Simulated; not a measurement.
System: zinc-blende ZnTe. Method: PBE (PAW).

Run with plane-wave cutoff 520 eV, 10×10×10 k mesh, scalar-relativistic PAW data made under PBE.

The cell has the measured lattice: a = 6.089 Å, b = 6.089 Å, c = 6.089 Å, α = 90.00°, β = 90.00°, γ = 90.00°.

**Question.** Give the computed elastic constant C11, Voigt–Reuss–Hill shear modulus (Hill average), elastic constant C44 and elastic constant C12.

**Answer.** 
- elastic constant C11: 72.5 GPa
- Voigt–Reuss–Hill shear modulus (Hill average): 23.0 GPa
- elastic constant C44: 31.2 GPa
- elastic constant C12: 43.1 GPa

Measured, for comparison: elastic constant C11 71.1 GPa, elastic constant C44 31.3 GPa, elastic constant C12 40.7 GPa (temperature not stated, no zero-point or thermal correction; as tabulated in Oses et al. (2018), arXiv:1811.08464). Computed (rounded) less measured: elastic constant C11 +2 %, elastic constant C44 -0.3 %, elastic constant C12 +6 %. A static lattice is as a rule a little smaller and stiffer than an uncorrected measurement, which narrows the difference in the elastic constant C11, elastic constant C12 and would widen misses of the other sign.

Note: the cell isn't this level's own, so it is under some stress, which shifts stiffness and frequencies.

Elastic constants are with the ions relaxed.

Spin–orbit coupling is not included.

Static lattice: no zero-point or thermal effects.

Computing time: about 14 core-minutes (a rough figure).
